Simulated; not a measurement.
Chalcopyrite AgAlSe2, treated with PBE-D4 (PAW).

Numerical settings: plane-wave cutoff 520 eV, 8×8×8 k mesh, Fermi–Dirac smearing 0.01 eV, no spin polarisation, scalar-relativistic PAW data made under PBE.

Shape and atoms are relaxed at each volume.

The direct gap at Γ against volume; x = 100 ln(V/24.216 Å³). One gap is withheld.

```tsv
V (Å³/atom)	x	gap (eV)
23.247	-4.08	1.357
23.732	-2.02	1.291
24.216	0.00	1.229
24.700	1.98	1.170
25.185	3.92	?
```

**Question.** Fit a straight line to the rows shown, give the volume deformation potential and predict the withheld gap.

**Answer.** Means of the 4 rows: x̄ = -1.030, ȳ = 1.2617 eV. Σ(x − x̄)(y − ȳ) = -0.6294 and Σ(x − x̄)² = 20.404, so the slope is -0.0308 eV per unit of x, and dE_g/d ln V = -3.1 eV. At x = 3.92: 1.2617 + (-0.0308) × (3.92 − (-1.030)) = 1.109 eV. The run gives 1.115 eV, 0.006 eV above the line, as the curve bends the same way over all rows.

Measured, for comparison: band gap 2.55 eV (temperature not stated, not corrected to a static lattice, direct or pseudo-direct at Γ; as tabulated in Ghosh et al. (2024), arXiv:2401.16805).

Spin–orbit coupling is not included.

Note: the bulk modulus comes from volumes at which shape and atoms were relaxed.

The program is a quantum-chemistry and plane-wave code.
